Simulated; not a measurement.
A calculation on rock-salt LiH returned lattice constant a 3.959 Å, formation enthalpy -0.479 eV/atom (static lattice at 0 K, from bcc Li and H₂ gas, with no zero-point or thermal term).

For reference: lattice constant a 3.979 Å (measured, static lattice: zero-point anharmonic expansion removed; as tabulated in Mejia-Rodriguez and Trickey (2018), arXiv:1807.09216); formation enthalpy -0.470 eV/atom (measured, 298 K, copied from a table, unchecked, no zero-point or thermal correction; as tabulated in NASA TM-4513).

Which level of theory produced these numbers?
A. PBE-D4
B. PBE-D3(BJ)
C. PBE
D. HSE06

A, PBE-D4

The others give: PBE-D3(BJ) 3.877 Å, -0.501 eV/atom; PBE 4.006 Å, -0.416 eV/atom; HSE06 3.987 Å, -0.451 eV/atom.

Unless a cell is named, each level is at its own relaxed cell (HSE06 7.92, PBE 8.04, PBE-D3(BJ) 7.29, PBE-D4 7.76 Å³/atom).

Caveats: exact exchange on metals is sensitive to the k mesh and can open a false gap (HSE06). The program's density-functional and Hartree–Fock values are scalar-relativistic unless marked +SOC, with PAW data made under PBE.
